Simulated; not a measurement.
In r²SCAN (plane waves, PAW), Cd in the hcp (Mg type) structure (P6_3/mmc) relaxes to a = 2.974 Å, c = 5.722 Å.

Electronic character: metallic (no gap). Gap from r²SCAN with spin–orbit coupling: none (metallic).

The relaxed-ion elastic constants in GPa are C11 = 121, C12 = 43.8, C13 = 34.7, C33 = 44.3, C44 = 17.1. The elastic constants imply a Debye temperature near 197 K. The highest mode at Γ lies at 88 cm⁻¹.

Measured, for comparison: V (Å³/atom) 21.01 [static lattice; 0 K; as given in K. Lejaeghere, V. Van Speybroeck, G. Van Oost et al., Critical reviews in solid state and materials sciences (2013), arXiv:1204.2733] against 21.91; C11 (GPa) 114 [temperature not stated; as given in Daniel N. Blaschke, Materials (2019), arXiv:1902.02451] against 121; C12 (GPa) 39.5 [temperature not stated; as given in Daniel N. Blaschke, Materials (2019), arXiv:1902.02451] against 43.8. The calculation is for a static lattice.

The r²SCAN relaxation kept the symmetry of its start; of distortions, only those at the zone centre were tested. As this level gives no gap, shear constants depend on the k-mesh and smearing (Fermi–Dirac, 0.1 eV here). As this level gives no gap, phonon frequencies hold no LO–TO term and depend on the k-mesh and smearing (Fermi–Dirac, 0.1 eV here). Axis ratios of metals converge slowly with the k-mesh, so a and c are less sure than the volume. Scalar-relativistic: spin–orbit coupling is off unless named, which matters more the heavier the elements.

Potentials: the later of the program's two PAW sets.
